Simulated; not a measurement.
# CHAl (singlet): one geometry, many settings at a displaced geometry (v1)

What do other methods and options give for CHAl (singlet) at this geometry, and how long do they take?

Method: the settings change from run to run; program: unnamed code, Gaussian basis.

13 further runs of the same task are left out: 2 for a known fault of the program, 8 that didn't finish, 3 set aside as unsound or not needed.

## Step 1: What is computed

The geometry is a PBE0/def2-TZVP stationary point (not a proven minimum) with its atoms shifted at random (size 0.040 Å).

3 atoms, charge 0, spin multiplicity 1.

Atoms are counted from 1 here; the program's logs count them from 0.

Bond lengths: Al1–C2 1.863 Å, C2–H3 1.168 Å. Angles: Al1–C2–H3 133.2°.

Coordinates:

```tsv
atom	x (Å)	y (Å)	z (Å)
Al1	-0.0009	0.0374	0.6258
C2	-0.0018	-0.1373	-1.2291
H3	0.0462	0.6337	-2.1049
```

## Step 2: BCCD(T) on RHF/6-31G*

in.yaml

```yaml
crystal:
  periodic: [false, false, false]
  atoms:
    - {symbol: Al, position_ang: [-0.000937, 0.037441, 0.625752]}
    - {symbol: C, position_ang: [-0.001771, -0.137291, -1.229078]}
    - {symbol: H, position_ang: [0.046193, 0.633715, -2.104943]}
basis:
  gaussian: {orbitals: "6-31G*", fitting: {mean_field: def2-universal-jkfit}}
magnetization: {spin_polarized: false}
correlation: {method: bccd_t, electrons: outside_noble_gas}
scf: {omitted_lower_state_checks: [cluster_reference]}
output: {forces: true}
```

Started as:

```bash
> dft run in.yaml --threads 1 --pin off --events-out ev --progress --plain --max-ram 2393MiB
```

Standard output:

```text
Functional definition: HF
  name "HF"
  cite "Fock, Z. Phys. 61, 126 (1930) doi:10.1007/BF01340294"
  parent pbe
  exchange = exact_x
  correlation = 0
these checks for a lower state are left out or cut short: cluster_reference
221 factors; integrals over basis functions are off by at most 9.0e-2 eV
mean field evaluation 1: about -7620.3045 eV, gradient 2.4e1 eV
mean field evaluation 2: about -7621.0527 eV, gradient 2.4e1 eV
mean field evaluation 4: about -7623.3071 eV, gradient 1.8e0 eV
mean field evaluation 8: about -7623.4363 eV, gradient 2.0e-6 eV
mean field evaluation 16: about -7623.6099 eV, gradient 2.3e-3 eV
mean field evaluation 32: about -7616.7672 eV, gradient 2.4e1 eV
mean field evaluation 64: about -7623.4781 eV, gradient 1.3e0 eV
mean field evaluation 96: about -7623.4363 eV, gradient 1.6e-3 eV
mean field -7623.60987220 eV, -280.1624953351 hartree, gradient 6.8e-6 eV, S^2 0.000000; 9 other end points of the search recorded, 0 dependent functions left out; unrestricted orbitals would lower it
6 core orbitals not correlated: weight in the atoms' cores, before any rotation towards them, 1.000 or more for the frozen orbitals, at most 0.000 for the correlated occupied ones
reference -7623.60987220 eV, -280.1624953351 hartree; 4, 4 occupied and 26, 26 virtual orbitals, 221 factors
second order -3.75868515 eV of doubles, -0.00000000 eV of singles
cycle   1  -4.37654168 eV  change   -6.2e-1 eV  update   8.2e-2
cycle   2  -4.67605832 eV  change   -3.0e-1 eV  update   3.9e-2
cycle   3  -4.71650951 eV  change   -4.0e-2 eV  update   1.8e-2
cycle   4  -4.71946002 eV  change   -3.0e-3 eV  update   1.2e-2
cycle   5  -4.73067055 eV  change   -1.1e-2 eV  update   9.5e-3
cycle   6  -4.74141776 eV  change   -1.1e-2 eV  update   7.2e-3
cycle   7  -4.75070239 eV  change   -9.3e-3 eV  update   4.9e-3
cycle   8  -4.75617698 eV  change   -5.5e-3 eV  update   2.9e-3
cycle   9  -4.75633971 eV  change   -1.6e-4 eV  update   1.9e-3
cycle  10  -4.75733421 eV  change   -9.9e-4 eV  update   1.2e-3
cycle  11  -4.75753305 eV  change   -2.0e-4 eV  update   7.0e-4
cycle  12  -4.75769684 eV  change   -1.6e-4 eV  update   3.6e-4
cycle  13  -4.75750269 eV  change    1.9e-4 eV  update   2.0e-4
cycle  14  -4.75736387 eV  change    1.4e-4 eV  update   8.5e-5
cycle  15  -4.75740293 eV  change   -3.9e-5 eV  update   3.5e-5
cycle  16  -4.75742085 eV  change   -1.8e-5 eV  update   1.6e-5
cycle  17  -4.75743389 eV  change   -1.3e-5 eV  update   6.8e-6
cycle  18  -4.75743123 eV  change    2.7e-6 eV  update   4.1e-6
cycle  19  -4.75742617 eV  change    5.1e-6 eV  update   2.7e-6
cycle  20  -4.75742418 eV  change    2.0e-6 eV  update   1.8e-6
cycle  21  -4.75742281 eV  change    1.4e-6 eV  update   1.4e-6
cycle  22  -4.75742213 eV  change    6.7e-7 eV  update   1.0e-6
cycle  23  -4.75742055 eV  change    1.6e-6 eV  update   7.7e-7
cycle  24  -4.75741975 eV  change    8.0e-7 eV  update   4.3e-7
cycle  25  -4.75741989 eV  change   -1.4e-7 eV  update   2.7e-7
cycle  26  -4.75741966 eV  change    2.3e-7 eV  update   1.6e-7
cycle  27  -4.75741965 eV  change    1.5e-8 eV  update   1.4e-7
cycle  28  -4.75741964 eV  change    1.0e-8 eV  update   8.8e-8
cycle  29  -4.75741968 eV  change   -3.9e-8 eV  update   6.3e-8
cycle  30  -4.75741962 eV  change    5.9e-8 eV  update   4.9e-8
perturbative correction -0.20088694 eV, -0.0073824590 hartree
the calculation of the forces begins
the multipliers restart with 30 DIIS vectors
Total energy: -7628.56817876 eV, -280.3447097403 hartree
Atom 0 at    -0.000937     0.037441     0.625752 Å, force    -0.008468     0.043755     2.239659 eV/Å
Atom 1 at    -0.001771    -0.137291    -1.229078 Å, force     0.091271     1.318894    -3.385326 eV/Å
Atom 2 at     0.046193     0.633715    -2.104943 Å, force    -0.082804    -1.362649     1.145667 eV/Å
Dipole moment:     0.014136     0.229732    -0.229091 e Å
Checks for a lower state left out: cluster_reference
```

Wall time 2.4 s (1 thread of Arm Neoverse V2, shared host).

From the report: correlation -4.9583 eV; largest double amplitude 0.15.

## Step 3: CCSD on RHF/pcseg-2

in.yaml

```yaml
crystal:
  periodic: [false, false, false]
  atoms:
    - {symbol: Al, position_ang: [-0.000937, 0.037441, 0.625752]}
    - {symbol: C, position_ang: [-0.001771, -0.137291, -1.229078]}
    - {symbol: H, position_ang: [0.046193, 0.633715, -2.104943]}
basis:
  gaussian: {orbitals: pcseg-2}
magnetization: {spin_polarized: false}
correlation: {method: ccsd, electrons: valence, diis_vectors: 12}
scf: {omitted_lower_state_checks: [cluster_reference]}
```

The command is unchanged.

Standard output:

```text
Functional definition: HF
  name "HF"
  cite "Fock, Z. Phys. 61, 126 (1930) doi:10.1007/BF01340294"
  parent pbe
  exchange = exact_x
  correlation = 0
these checks for a lower state are left out or cut short: cluster_reference
482 factors; integrals over basis functions are off by at most 1.4e-3 eV
mean field evaluation 1: about -7619.0160 eV, gradient 3.4e1 eV
mean field evaluation 2: about -7619.0176 eV, gradient 3.4e1 eV
mean field evaluation 4: about -7623.7605 eV, gradient 4.3e0 eV
mean field evaluation 8: about -7624.2777 eV, gradient 2.1e-1 eV
mean field evaluation 16: about -7624.2962 eV, gradient 9.9e-1 eV
mean field evaluation 32: about -7624.4464 eV, gradient 3.1e-6 eV
mean field evaluation 64: about -7624.4463 eV, gradient 2.3e-1 eV
mean field evaluation 96: about -7623.1544 eV, gradient 1.6e1 eV
mean field -7624.44635213 eV, -280.1932354054 hartree, gradient 4.5e-7 eV, S^2 0.000000; 8 other end points of the search recorded, 0 dependent functions left out; unrestricted orbitals would lower it
6 core orbitals not correlated: weight in the atoms' cores, before any rotation towards them, 1.000 or more for the frozen orbitals, at most 0.000 for the correlated occupied ones
reference -7624.44635213 eV, -280.1932354054 hartree; 4, 4 occupied and 68, 68 virtual orbitals, 482 factors
second order -4.70568902 eV of doubles, -0.00000000 eV of singles
cycle   1  -5.28619679 eV  change   -5.8e-1 eV  update   7.8e-2
cycle   2  -5.59077409 eV  change   -3.0e-1 eV  update   3.7e-2
cycle   3  -5.62710487 eV  change   -3.6e-2 eV  update   1.7e-2
cycle   4  -5.63245601 eV  change   -5.4e-3 eV  update   1.1e-2
cycle   5  -5.64340279 eV  change   -1.1e-2 eV  update   8.4e-3
cycle   6  -5.65184369 eV  change   -8.4e-3 eV  update   5.7e-3
cycle   7  -5.65666312 eV  change   -4.8e-3 eV  update   3.4e-3
cycle   8  -5.65918497 eV  change   -2.5e-3 eV  update   2.0e-3
cycle   9  -5.65920908 eV  change   -2.4e-5 eV  update   1.3e-3
cycle  10  -5.65903435 eV  change    1.7e-4 eV  update   7.6e-4
cycle  11  -5.65948517 eV  change   -4.5e-4 eV  update   4.2e-4
cycle  12  -5.65942457 eV  change    6.1e-5 eV  update   2.0e-4
cycle  13  -5.65936624 eV  change    5.8e-5 eV  update   9.5e-5
cycle  14  -5.65941205 eV  change   -4.6e-5 eV  update   3.7e-5
cycle  15  -5.65939938 eV  change    1.3e-5 eV  update   1.5e-5
cycle  16  -5.65940204 eV  change   -2.7e-6 eV  update   6.4e-6
Total energy: -7630.10575417 eV, -280.4012145943 hartree
Checks for a lower state left out: cluster_reference
```

It took 1.7 s on 1 thread of Arm Neoverse V2, shared host.

From the report: correlation -5.6594 eV; T1 0.015; largest double amplitude 0.12.

## Step 4: HF/STO-3G

in.yaml

```yaml
crystal:
  periodic: [false, false, false]
  atoms:
    - {symbol: Al, position_ang: [-0.000937, 0.037441, 0.625752]}
    - {symbol: C, position_ang: [-0.001771, -0.137291, -1.229078]}
    - {symbol: H, position_ang: [0.046193, 0.633715, -2.104943]}
basis:
  gaussian: {orbitals: STO-3G}
magnetization: {spin_polarized: false}
hamiltonian: {xc: hf}
output: {forces: true, orbitals: {seedname: orbitals}}
```

Same command.

Standard output:

```text
Functional definition: HF
  name "HF"
  cite "Fock, Z. Phys. 61, 126 (1930) doi:10.1007/BF01340294"
  parent pbe
  exchange = exact_x
  correlation = 0
169 factors; integrals over basis functions are off by at most 5.5e-5 eV
mean field evaluation 1: about -7526.2270 eV, gradient 2.5e1 eV
mean field evaluation 2: about -7526.2457 eV, gradient 2.5e1 eV
mean field evaluation 4: about -7529.7460 eV, gradient 3.8e0 eV
mean field evaluation 8: about -7530.0316 eV, gradient 5.7e-2 eV
mean field evaluation 16: about -7530.2581 eV, gradient 8.4e-1 eV
mean field evaluation 32: about -7530.3557 eV, gradient 4.3e-1 eV
mean field evaluation 64: about -7530.0301 eV, gradient 6.0e-3 eV
mean field -7530.46484377 eV, -276.7394786763 hartree, gradient 1.0e-5 eV, S^2 0.000000; 2 other end points of the search recorded, 0 dependent functions left out
the calculation of the forces begins
reference -7530.46484377 eV, -276.7394786763 hartree; 10, 10 occupied and 5, 5 virtual orbitals, 169 factors
Total energy: -7530.46484377 eV, -276.7394786763 hartree
Atom 0 at    -0.000937     0.037441     0.625752 Å, force     0.006514     0.314369     2.311293 eV/Å
Atom 1 at    -0.001771    -0.137291    -1.229078 Å, force     0.081306     1.079052    -4.126708 eV/Å
Atom 2 at     0.046193     0.633715    -2.104943 Å, force    -0.087821    -1.393421     1.815415 eV/Å
Dipole moment:     0.011128     0.218084     0.251209 e Å
```

It took 0.09 s on 1 thread of Arm Neoverse V2, shared host.

## Step 5: CCSDT on RHF/cc-pVDZ

in.yaml: that of step 4 with these lines changed.

```diff
@@ -7,5 +7,6 @@
 basis:
-  gaussian: {orbitals: STO-3G}
+  gaussian: {orbitals: cc-pVDZ}
 magnetization: {spin_polarized: false}
-hamiltonian: {xc: hf}
-output: {forces: true, orbitals: {seedname: orbitals}}
+hamiltonian: {pseudopotentials: {relativity: scalar}}
+correlation: {method: ccsdt, electrons: outside_noble_gas}
+output: {forces: true}
```

Launched as before.

Standard output:

```text
Functional definition: HF
  name "HF"
  cite "Fock, Z. Phys. 61, 126 (1930) doi:10.1007/BF01340294"
  parent pbe
  exchange = exact_x
  correlation = 0
677 factors; integrals over basis functions are off by at most 2.0e-7 eV
mean field evaluation 1: about -7631.2949 eV, gradient 2.7e1 eV
mean field evaluation 2: about -7631.2965 eV, gradient 2.7e1 eV
mean field evaluation 4: about -7634.7548 eV, gradient 3.8e0 eV
mean field evaluation 8: about -7635.1413 eV, gradient 1.1e-1 eV
mean field evaluation 16: about -7635.1610 eV, gradient 5.0e-1 eV
mean field evaluation 32: about -7631.9544 eV, gradient 2.8e1 eV
mean field evaluation 64: about -7635.1424 eV, gradient 4.5e-2 eV
mean field evaluation 96: about -7635.3076 eV, gradient 9.9e-2 eV
mean field evaluation 128: about -7635.1413 eV, gradient 1.2e-6 eV
mean field evaluation 160: about -7635.1413 eV, gradient 3.7e-4 eV
mean field evaluation 192: about -7635.1413 eV, gradient 1.2e-6 eV
mean field evaluation 224: about -7609.7325 eV, gradient 9.2e0 eV
mean field -7635.30776142 eV, -280.5923848346 hartree, gradient 9.5e-7 eV, S^2 0.000000; 9 other end points of the search recorded, 0 dependent functions left out; unrestricted orbitals would lower it
mean field evaluation 256: about -7636.6469 eV, gradient 9.4e-1 eV
determinant -7635.30776142 eV, -280.5923848346 hartree, with singles and doubles -7640.30208042 eV, -280.7759226726 hartree
determinant -7635.14129175 eV, -280.5862671872 hartree, with singles and doubles -7640.64083483 eV, -280.7883716676 hartree
determinant -7635.30776142 eV, -280.5923848346 hartree, with singles and doubles -7640.32250783 eV, -280.7766733662 hartree
determinant -7635.14129175 eV, -280.5862671872 hartree, with singles and doubles -7640.66650201 eV, -280.7893149193 hartree
mean field evaluation 288: about -7631.2965 eV, gradient 1.9e1 eV
mean field evaluation 320: about -7636.0888 eV, gradient 3.0e-4 eV
mean field evaluation 352: about -7635.1413 eV, gradient 3.0e-2 eV
mean field evaluation 384: about -7636.4701 eV, gradient 1.7e0 eV
mean field evaluation 416: about -7636.7336 eV, gradient 4.5e-1 eV
unrestricted determinant -7636.74977437 eV, -280.6453778331 hartree, S^2 1.2085
6 core orbitals not correlated: weight in the atoms' cores, before any rotation towards them, 1.000 or more for the frozen orbitals, at most 0.000 for the correlated occupied ones
reference -7635.14129175 eV, -280.5862671872 hartree; 4, 4 occupied and 27, 27 virtual orbitals, 677 factors
second order -4.31545477 eV of doubles, -0.00000000 eV of singles
cycle   1  -4.89024832 eV  change   -5.7e-1 eV  update   1.2e-1
cycle   2  -5.28891062 eV  change   -4.0e-1 eV  update   7.3e-2
cycle   3  -5.64315637 eV  change   -3.5e-1 eV  update   6.6e-2
cycle   4  -5.70818088 eV  change   -6.5e-2 eV  update   4.5e-2
cycle   5  -5.82718429 eV  change   -1.2e-1 eV  update   3.8e-2
cycle   6  -5.94191802 eV  change   -1.1e-1 eV  update   2.2e-2
cycle   7  -5.94451263 eV  change   -2.6e-3 eV  update   1.2e-2
cycle   8  -5.94350969 eV  change    1.0e-3 eV  update   6.3e-3
cycle   9  -5.95436912 eV  change   -1.1e-2 eV  update   4.2e-3
cycle  10  -5.94531245 eV  change    9.1e-3 eV  update   3.3e-3
cycle  11  -5.94966541 eV  change   -4.4e-3 eV  update   2.9e-3
cycle  12  -5.95257634 eV  change   -2.9e-3 eV  update   2.4e-3
cycle  13  -5.95093913 eV  change    1.6e-3 eV  update   2.1e-3
cycle  14  -5.95621770 eV  change   -5.3e-3 eV  update   1.5e-3
cycle  15  -5.95748665 eV  change   -1.3e-3 eV  update   9.0e-4
cycle  16  -5.95813649 eV  change   -6.5e-4 eV  update   5.3e-4
cycle  17  -5.95780132 eV  change    3.4e-4 eV  update   2.6e-4
cycle  18  -5.95772329 eV  change    7.8e-5 eV  update   1.3e-4
cycle  19  -5.95767296 eV  change    5.0e-5 eV  update   7.0e-5
cycle  20  -5.95768581 eV  change   -1.3e-5 eV  update   3.9e-5
cycle  21  -5.95770130 eV  change   -1.5e-5 eV  update   2.1e-5
cycle  22  -5.95770701 eV  change   -5.7e-6 eV  update   1.3e-5
cycle  23  -5.95770650 eV  change    5.1e-7 eV  update   5.8e-6
cycle  24  -5.95770518 eV  change    1.3e-6 eV  update   3.9e-6
cycle  25  -5.95770303 eV  change    2.2e-6 eV  update   3.1e-6
cycle  26  -5.95770155 eV  change    1.5e-6 eV  update   1.9e-6
cycle  27  -5.95770063 eV  change    9.2e-7 eV  update   1.5e-6
cycle  28  -5.95770011 eV  change    5.2e-7 eV  update   1.1e-6
cycle  29  -5.95770060 eV  change   -4.9e-7 eV  update   7.4e-7
cycle  30  -5.95770129 eV  change   -6.9e-7 eV  update   5.3e-7
cycle  31  -5.95770211 eV  change   -8.3e-7 eV  update   3.5e-7
cycle  32  -5.95770273 eV  change   -6.2e-7 eV  update   2.3e-7
cycle  33  -5.95770296 eV  change   -2.3e-7 eV  update   1.3e-7
the calculation of the forces begins
Total energy: -7641.09899471 eV, -280.8052087327 hartree
Relativity: scalar
Atom 0 at    -0.000937     0.037441     0.625752 Å, force     0.003710     0.100744     0.408753 eV/Å
Atom 1 at    -0.001771    -0.137291    -1.229078 Å, force     0.056695     0.858483    -1.648163 eV/Å
Atom 2 at     0.046193     0.633715    -2.104943 Å, force    -0.060405    -0.959227     1.239410 eV/Å
Dipole moment:    -0.002543    -0.026139     0.217379 e Å
```

Wall time 11 s (1 thread of Arm Neoverse V2, shared host).

From the report: correlation -5.9577 eV; T1 0.113; largest double amplitude 0.24.

(Part 1 of 2 ends here.)
